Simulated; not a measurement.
# BPH₂+ (doublet): trial inputs and their diagnosis

3 inputs are run for BPH₂+ (doublet) as typed; the log has to tell whether the result can be used and what must change.

Method: the settings change from run to run; program: unnamed code, Gaussian basis.

28 further runs of the same task are left out: 3 for a known fault of the program, 13 that didn't finish, 12 set aside as unsound or not needed.

### 1 The geometry

The geometry is a PBE0/def2-TZVP stationary point (not a proven minimum) of the parent state, kept for this charge and spin.

4 atoms, charge 1, spin multiplicity 2.

Atoms are counted from 1 here; the program's logs count them from 0.

Bond lengths: B1–P2 1.888 Å, B1–H3 1.197 Å, B1–H4 1.197 Å. Angles: P2–B1–H3 120.5°, P2–B1–H4 120.5°, H3–B1–H4 119.0°.

### 2 Attempt 1

in.yaml

```yaml
crystal:
  periodic: [false, false, false]
  atoms:
    - {symbol: B, position_ang: [0.000000, 0.000000, 1.306995]}
    - {symbol: P, position_ang: [0.000000, 0.000000, -0.580784]}
    - {symbol: H, position_ang: [0.000000, 1.031797, 1.914372]}
    - {symbol: H, position_ang: [0.000000, -1.031797, 1.914372]}
basis:
  gaussian: {orbitals: STO-3G, fitting: {mean_field: def2-universal-jkfit}}
total_charge: 1
magnetization: {spin_polarized: false, initial_magnetization: 1}
hamiltonian: {xc: pbe0}
correlation: {method: sc_nevpt2, electrons: all, active_space: {window: {electrons: 3, orbitals: 3}}}
accuracy: high
```

Run with:

```bash
> dft run in.yaml --threads 1 --pin off --events-out ev --progress --plain --max-ram 2393MiB
```

The log of the run:

```text
Error: invalid value for `correlation.active_space`: it starts from restricted Hartree–Fock orbitals; set hamiltonian.xc: hf without magnetization.spin_polarized
```

It took 0.07 s on 1 thread of Intel Xeon at 2.50GHz, shared host.

What is wrong: The run was refused. An active space is asked on a functional's orbitals. To mend it, start from Hartree-Fock.

### 3 Attempt 2

in.yaml

```yaml
crystal:
  periodic: [false, false, false]
  atoms:
    - {symbol: B, position_ang: [0.000000, 0.000000, 1.306995]}
    - {symbol: P, position_ang: [0.000000, 0.000000, -0.580784]}
    - {symbol: H, position_ang: [0.000000, 1.031797, 1.914372]}
    - {symbol: H, position_ang: [0.000000, -1.031797, 1.914372]}
basis:
  gaussian: {orbitals: cc-pVDZ}
total_charge: 1
correlation: {method: sc_nevpt2, electrons: outside_noble_gas, active_space: {window: {electrons: 3, orbitals: 3}}}
magnetization: {spin_polarized: true, initial_magnetization: 1}
```

Launched as before.

The log of the run:

```text
Error: invalid value for `correlation.active_space`: it starts from restricted Hartree–Fock orbitals; set hamiltonian.xc: hf without magnetization.spin_polarized
```

Run time: 0.07 s. Hardware: 1 thread of Intel Xeon at 2.50GHz, shared host.

What is wrong: The run was refused. An active space is asked on unrestricted orbitals. Cure: drop spin_polarized: true.

### 4 Attempt 3

in.yaml

```yaml
crystal:
  periodic: [false, false, false]
  atoms:
    - {symbol: B, position_ang: [0.000000, 0.000000, 1.306995]}
    - {symbol: P, position_ang: [0.000000, 0.000000, -0.580784]}
    - {symbol: H, position_ang: [0.000000, 1.031797, 1.914372]}
    - {symbol: H, position_ang: [0.000000, -1.031797, 1.914372]}
basis:
  gaussian: {orbitals: cc-pVDZ}
total_charge: 1
magnetization: {spin_polarized: false, initial_magnetization: 1}
correlation: {active_space: {window: {electrons: 2, orbitals: 1}}}
```

Launched as before.

The log of the run:

```text
Functional definition: HF
  name "HF"
  cite "Fock, Z. Phys. 61, 126 (1930) doi:10.1007/BF01340294"
  parent pbe
  exchange = exact_x
  correlation = 0
409 factors; integrals over basis functions are off by at most 8.1e-4 eV
mean field evaluation 1: about -9963.0377 eV, gradient 1.7e1 eV
mean field evaluation 2: about -9963.0897 eV, gradient 1.7e1 eV
mean field evaluation 4: about -9964.8731 eV, gradient 1.9e0 eV
mean field evaluation 8: about -9964.9291 eV, gradient 1.2e-1 eV
mean field evaluation 16: about -9963.7923 eV, gradient 5.3e0 eV
mean field evaluation 32: about -9964.9257 eV, gradient 2.0e-1 eV
mean field -9964.92930013 eV, -366.2043973082 hartree, gradient 1.0e-6 eV, S^2 0.750000; 6 other end points of the search recorded, 0 dependent functions left out
reference -9964.92930013 eV, -366.2043973082 hartree; 11, 10 occupied and 31, 32 virtual orbitals, 409 factors
Error: 2 electrons in 1 orbitals form no window around the highest filled level of the reference
```

Wall time 2.6 s (1 thread of Intel Xeon at 2.50GHz, shared host).

Diagnosis: The run stopped with an error. The active window can't be built from these electrons and orbitals. Fix: choose counts that fit the spin, the electrons and the basis.

### 5 Summary

| attempt | level | ended | cause | time |
| --- | --- | --- | --- | --- |
| 1 | NEVPT2(3,3)/STO-3G | refused | an active space is asked on a functional's orbitals | 0.07 s |
| 2 | NEVPT2(3,3)/cc-pVDZ | refused | an active space is asked on unrestricted orbitals | 0.07 s |
| 3 | CASSCF(2,1)/cc-pVDZ | stopped by an error | the active window can't be built from these electrons and orbitals | 2.6 s |

2 refused, 1 stopped by an error.
